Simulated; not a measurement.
# C₃H₆ClN: one molecule under many settings

Aim: run C₃H₆ClN under a spread of inputs, and see what each costs and gives.

Computed with an electronic-structure code, Gaussian basis. Level: the settings change from run to run.

### Step 1. The relaxed structure

The geometry comes from an earlier relaxation with PBE0-D4 in a triple-zeta def2 set; it is a stationary point, not always the lowest conformer.

SMILES `C/N=C(/C)Cl`, 11 atoms, charge 0, spin multiplicity 1.

Atoms are counted from 1 here; the program's logs count them from 0.

Bond lengths: C1–N2 1.433 Å, C1–H6 1.093 Å, C1–H7 1.093 Å, C1–H8 1.094 Å, N2–C3 1.242 Å, C3–C4 1.486 Å, C3–Cl5 1.791 Å, C4–H9 1.092 Å, C4–H10 1.092 Å, C4–H11 1.089 Å. Angles: N2–C1–H6 108.6°, N2–C1–H7 108.6°, N2–C1–H8 113.8°, H6–C1–H7 106.9°, H6–C1–H8 109.3°, H7–C1–H8 109.3°, C1–N2–C3 124.6°, N2–C3–C4 124.6°, N2–C3–Cl5 123.8°, C4–C3–Cl5 111.6°, C3–C4–H9 110.1°, C3–C4–H10 110.1°, C3–C4–H11 109.2°, H9–C4–H10 107.4°, H9–C4–H11 110.0°, H10–C4–H11 110.0°.

### Step 2. r2SCAN50/cc-pVTZ-DK

Set apart from the defaults: unrestricted orbitals, a grid of angular degree 23, high accuracy.

Input file in.yaml:

```yaml
crystal:
  periodic: [false, false, false]
  atoms:
    - {symbol: C, position_ang: [-1.463516, 1.198820, -0.178120]}
    - {symbol: N, position_ang: [-0.733153, -0.031749, -0.247253]}
    - {symbol: C, position_ang: [0.449006, -0.171893, 0.106635]}
    - {symbol: C, position_ang: [1.206399, -1.448667, 0.032358]}
    - {symbol: Cl, position_ang: [1.453057, 1.153924, 0.772291]}
    - {symbol: H, position_ang: [-1.818897, 1.450947, -1.180374]}
    - {symbol: H, position_ang: [-2.349324, 1.044740, 0.443172]}
    - {symbol: H, position_ang: [-0.882076, 2.034848, 0.221126]}
    - {symbol: H, position_ang: [1.554062, -1.737737, 1.026333]}
    - {symbol: H, position_ang: [2.088974, -1.325928, -0.598892]}
    - {symbol: H, position_ang: [0.560967, -2.224306, -0.376675]}
basis:
  gaussian: {orbitals: cc-pVTZ-DK, final_grid: {core_spheres: 8, valence_spheres: 7, degree: 23}}
magnetization: {spin_polarized: true, initial_magnetization: 0}
hamiltonian: {xc: {name: r2SCAN50}}
accuracy: high
```

Command:

```bash
$ dft run in.yaml --threads 4 --pin off --events-out ev --progress --plain --max-ram 10444MiB
```

The log of the run:

```text
Functional definition: r2SCAN50
  name "r2SCAN50"
  cite "Bursch, Neugebauer, Ehlert & Grimme, J. Chem. Phys. 156, 134105 (2022) doi:10.1063/5.0086040"
  cite "Furness, Kaplan, Ning, Perdew & Sun, J. Phys. Chem. Lett. 11, 8208 (2020) doi:10.1021/acs.jpclett.0c02405"
  cite "Furness, Kaplan, Ning, Perdew & Sun, J. Phys. Chem. Lett. 11, 9248 (2020) doi:10.1021/acs.jpclett.0c03077"
  parent r2scan
  parameter a = 0.5
  parameter k0 = 0.174
  parameter k1 = 0.065
  parameter a1 = 4.9479
  exchange = (1 - a)*r2scan_x(k0 = k0, k1 = k1, a1 = a1) + a*exact_x
  correlation = r2scan_c
4300 factors; integrals over basis functions are off by at most 1.8e-8 eV
mean field evaluation 1: about -17254.1580 eV, gradient 3.3e1 eV
mean field evaluation 2: about -17253.6632 eV, gradient 3.5e1 eV
mean field evaluation 4: about -17259.0064 eV, gradient 1.7e0 eV
mean field evaluation 8: about -17259.1855 eV, gradient 2.9e-1 eV
mean field evaluation 16: about -17259.1860 eV, gradient 7.8e-5 eV
mean field -17259.18595290 eV, -634.2633850725 hartree, gradient 1.3e-8 eV, S^2 0.000000; 0 other end points of the search recorded, 0 dependent functions left out
reference -17259.18595388 eV, -634.2633851087 hartree; 24, 24 occupied and 214, 214 virtual orbitals, 4300 factors
Total energy: -17259.18595388 eV, -634.2633851087 hartree
Relativity: scalar
```

It took 19 s on 4 threads of Arm Neoverse V1, shared host; peak memory 1.8 GiB.

⟨S²⟩ 0.000.

### Step 3. r2SCAN0/cc-pVTZ

This run has atoms shaken by 0.15 Å, D3(BJ) with three-body dispersion.

Input file in.yaml:

```yaml
crystal:
  periodic: [false, false, false]
  atoms:
    - {symbol: C, position_ang: [-1.396365, 1.103684, -0.158875]}
    - {symbol: N, position_ang: [-0.606429, 0.019079, -0.251321]}
    - {symbol: C, position_ang: [0.359997, -0.237962, 0.206623]}
    - {symbol: C, position_ang: [1.330184, -1.443496, 0.037865]}
    - {symbol: Cl, position_ang: [1.538302, 1.381220, 0.663477]}
    - {symbol: H, position_ang: [-2.021380, 1.743357, -1.472755]}
    - {symbol: H, position_ang: [-2.180234, 1.275591, 0.332936]}
    - {symbol: H, position_ang: [-0.881972, 1.949846, 0.272823]}
    - {symbol: H, position_ang: [1.726480, -1.913039, 1.025283]}
    - {symbol: H, position_ang: [2.097619, -1.256640, -0.440447]}
    - {symbol: H, position_ang: [0.561109, -2.283605, -0.305037]}
basis:
  gaussian: {orbitals: cc-pVTZ}
hamiltonian: {xc: {name: r2SCAN0}, dispersion: d3bjatm}
```

Launched as before.

The log of the run, cut to the lines that bear on the results:

```text
Functional definition: r2SCAN0
  name "r2SCAN0"
  cite "Bursch, Neugebauer, Ehlert & Grimme, J. Chem. Phys. 156, 134105 (2022) doi:10.1063/5.0086040"
  cite "Furness, Kaplan, Ning, Perdew & Sun, J. Phys. Chem. Lett. 11, 8208 (2020) doi:10.1021/acs.jpclett.0c02405"
  cite "Furness, Kaplan, Ning, Perdew & Sun, J. Phys. Chem. Lett. 11, 9248 (2020) doi:10.1021/acs.jpclett.0c03077"
  parent r2scan
[...]
1356 factors; their error is unknown
[...]
mean field -17213.95766304 eV, -632.6012760773 hartree, gradient 2.1e-5 eV, S^2 0.000000; 0 other end points of the search recorded, 0 dependent functions left out
reference -17213.95767211 eV, -632.6012764105 hartree; 24, 24 occupied and 214, 214 virtual orbitals, 1356 factors
Total energy: -17214.03653532 eV, -632.6041745799 hartree
```

It took 4.8 s on 4 threads of Arm Neoverse V1, shared host.

### Step 4. RPA/def2-TZVPP

This run has charge -1, multiplicity 2, correlated electrons set to outside_noble_gas, the search for lower states set to light.

Input file in.yaml:

```yaml
crystal:
  periodic: [false, false, false]
  atoms:
    - {symbol: C, position_ang: [-1.463516, 1.198820, -0.178120]}
    - {symbol: N, position_ang: [-0.733153, -0.031749, -0.247253]}
    - {symbol: C, position_ang: [0.449006, -0.171893, 0.106635]}
    - {symbol: C, position_ang: [1.206399, -1.448667, 0.032358]}
    - {symbol: Cl, position_ang: [1.453057, 1.153924, 0.772291]}
    - {symbol: H, position_ang: [-1.818897, 1.450947, -1.180374]}
    - {symbol: H, position_ang: [-2.349324, 1.044740, 0.443172]}
    - {symbol: H, position_ang: [-0.882076, 2.034848, 0.221126]}
    - {symbol: H, position_ang: [1.554062, -1.737737, 1.026333]}
    - {symbol: H, position_ang: [2.088974, -1.325928, -0.598892]}
    - {symbol: H, position_ang: [0.560967, -2.224306, -0.376675]}
basis:
  gaussian: {orbitals: def2-TZVPP}
total_charge: -1
magnetization: {spin_polarized: true, initial_magnetization: 1}
hamiltonian: {xc: {name: HF}}
correlation: {method: rpa, electrons: outside_noble_gas}
scf: {lower_state_search: light}
```

Same command.

The log of the run:

```text
Functional definition: HF
  name "HF"
  cite "Fock, Z. Phys. 61, 126 (1930) doi:10.1007/BF01340294"
  parent pbe
  exchange = exact_x
  correlation = 0
1480 factors; integrals over basis functions are off by at most 9.3e-4 eV
mean field evaluation 1: about -17167.8132 eV, gradient 2.2e1 eV
mean field evaluation 2: about -17167.8223 eV, gradient 2.2e1 eV
mean field evaluation 4: about -17170.6580 eV, gradient 3.7e0 eV
mean field evaluation 8: about -17170.7890 eV, gradient 2.4e-1 eV
mean field evaluation 16: about -17169.7284 eV, gradient 7.0e0 eV
mean field evaluation 32: about -17169.4021 eV, gradient 3.4e-1 eV
mean field -17170.79049599 eV, -631.0149119477 hartree, gradient 4.0e-6 eV, S^2 0.771588; 6 other end points of the search recorded, 0 dependent functions left out
9 core orbitals not correlated: weight in the atoms' cores, before any rotation towards them, 1.000 or more for the frozen orbitals, at most 0.000 for the correlated occupied ones
reference -17170.79049599 eV, -631.0149119477 hartree; 16, 15 occupied and 225, 226 virtual orbitals, 1480 factors
Total energy: -17200.40144468 eV, -632.1030942410 hartree
```

Wall time 25 s (4 threads of Arm Neoverse V1, shared host); peak memory 0.69 GiB.

⟨S²⟩ 0.772.

### Step 5. B3LYP/cc-pVTZ-DK

Set apart from the defaults: density fitting with def2-universal-jkfit, finite nuclei, D3(BJ) dispersion.

Edit in.yaml of step 4 so:

```diff
@@ -15,7 +15,4 @@
 basis:
-  gaussian: {orbitals: def2-TZVPP}
-total_charge: -1
-magnetization: {spin_polarized: true, initial_magnetization: 1}
-hamiltonian: {xc: {name: HF}}
-correlation: {method: rpa, electrons: outside_noble_gas}
-scf: {lower_state_search: light}
+  gaussian: {orbitals: cc-pVTZ-DK, fitting: {mean_field: def2-universal-jkfit}, nuclear_model: gaussian}
+hamiltonian: {xc: {name: B3LYP}, dispersion: d3bj}
+output: {forces: true}
```

Launched as before.

The log of the run, cut to the lines that bear on the results:

```text
Functional definition: B3LYP
  name "B3LYP"
  cite "Stephens, Devlin, Chabalowski & Frisch, J. Phys. Chem. 98, 11623 (1994) doi:10.1021/j100096a001"
  cite "Becke, Phys. Rev. A 38, 3098 (1988) doi:10.1103/PhysRevA.38.3098"
  cite "Lee, Yang & Parr, Phys. Rev. B 37, 785 (1988) doi:10.1103/PhysRevB.37.785"
  cite "Vosko, Wilk & Nusair, Can. J. Phys. 58, 1200 (1980) doi:10.1139/p80-159"
[...]
538 factors; integrals over basis functions are off by at most 9.4e-1 eV
[...]
mean field -17264.83215635 eV, -634.4708792223 hartree, gradient 5.5e-5 eV, S^2 0.000000; 0 other end points of the search recorded, 0 dependent functions left out
[...]
reference -17264.83242364 eV, -634.4708890452 hartree; 24, 24 occupied and 214, 214 virtual orbitals, 538 factors
Total energy: -17265.23623680 eV, -634.4857289050 hartree
Relativity: scalar
[...]
Atom 1 at    -0.733153    -0.031749    -0.247253 Å, force     0.041887    -0.200503    -0.040593 eV/Å
Atom 2 at     0.449006    -0.171893     0.106635 Å, force    -0.244537    -0.252714    -0.147969 eV/Å
Atom 3 at     1.206399    -1.448667     0.032358 Å, force     0.105104    -0.198398    -0.013016 eV/Å
Atom 4 at     1.453057     1.153924     0.772291 Å, force     0.326937     0.386426     0.205417 eV/Å
Atom 5 at    -1.818897     1.450947    -1.180374 Å, force     0.018364    -0.003441     0.062940 eV/Å
Atom 6 at    -2.349324     1.044740     0.443172 Å, force     0.049588     0.022732    -0.035804 eV/Å
Atom 7 at    -0.882076     2.034848     0.221126 Å, force    -0.070000    -0.053223    -0.036118 eV/Å
Atom 8 at     1.554062    -1.737737     1.026333 Å, force    -0.013939    -0.000550    -0.063706 eV/Å
Atom 9 at     2.088974    -1.325928    -0.598892 Å, force    -0.048373    -0.024756     0.037429 eV/Å
Atom 10 at     0.560967    -2.224306    -0.376675 Å, force     0.052482     0.041727     0.028216 eV/Å
Dipole moment:    -0.044958    -0.102038    -0.040955 e Å
```

Run time: 2.9 s. Hardware: 4 threads of Arm Neoverse V1, shared host.

Largest force 0.546 eV/Å, dipole 0.57 D.

### Step 6. r2SCAN50/pcseg-2

This run has the search for lower states set to off.

Edit in.yaml of step 5 so:

```diff
@@ -15,4 +15,5 @@
 basis:
-  gaussian: {orbitals: cc-pVTZ-DK, fitting: {mean_field: def2-universal-jkfit}, nuclear_model: gaussian}
-hamiltonian: {xc: {name: B3LYP}, dispersion: d3bj}
+  gaussian: {orbitals: pcseg-2}
+hamiltonian: {xc: {name: r2SCAN50}}
+scf: {lower_state_search: off}
 output: {forces: true}
```

The command is unchanged.

The log of the run, cut to the lines that bear on the results:

```text
Functional definition: r2SCAN50
  name "r2SCAN50"
  cite "Bursch, Neugebauer, Ehlert & Grimme, J. Chem. Phys. 156, 134105 (2022) doi:10.1063/5.0086040"
  cite "Furness, Kaplan, Ning, Perdew & Sun, J. Phys. Chem. Lett. 11, 8208 (2020) doi:10.1021/acs.jpclett.0c02405"
  cite "Furness, Kaplan, Ning, Perdew & Sun, J. Phys. Chem. Lett. 11, 9248 (2020) doi:10.1021/acs.jpclett.0c03077"
  parent r2scan
[...]
1346 factors; their error is unknown
[...]
mean field -17218.62767020 eV, -632.7728956748 hartree, gradient 3.1e-6 eV, S^2 0.000000; 0 other end points of the search recorded, 0 dependent functions left out
[...]
reference -17218.62767912 eV, -632.7728960027 hartree; 24, 24 occupied and 214, 214 virtual orbitals, 1346 factors
Total energy: -17218.62767912 eV, -632.7728960027 hartree
Atom 0 at    -1.463516     1.198820    -0.178120 Å, force    -0.048551     0.095934     0.012416 eV/Å
[...]
Atom 2 at     0.449006    -0.171893     0.106635 Å, force    -0.647880     0.151352    -0.179434 eV/Å
Atom 3 at     1.206399    -1.448667     0.032358 Å, force     0.074502    -0.103873     0.001149 eV/Å
Atom 4 at     1.453057     1.153924     0.772291 Å, force    -0.248255    -0.291689    -0.155435 eV/Å
Atom 5 at    -1.818897     1.450947    -1.180374 Å, force     0.137886    -0.097579     0.340766 eV/Å
Atom 6 at    -2.349324     1.044740     0.443172 Å, force     0.315526     0.040921    -0.206704 eV/Å
Atom 7 at    -0.882076     2.034848     0.221126 Å, force    -0.201356    -0.304478    -0.141903 eV/Å
Atom 8 at     1.554062    -1.737737     1.026333 Å, force    -0.125072     0.111601    -0.318098 eV/Å
Atom 9 at     2.088974    -1.325928    -0.598892 Å, force    -0.297800    -0.018920     0.203043 eV/Å
Atom 10 at     0.560967    -2.224306    -0.376675 Å, force     0.200478     0.279441     0.137195 eV/Å
Dipole moment:    -0.029648    -0.106826    -0.037170 e Å
Checks for a lower state left out: stability, starts, cluster_reference, orbital_swaps, neighbouring_geometries, increment
```

Wall time 5.5 s (4 threads of Arm Neoverse V1, shared host); peak memory 0.62 GiB.

Largest force 0.905 eV/Å, dipole 0.56 D.

(Part 1 of 2 ends here.)
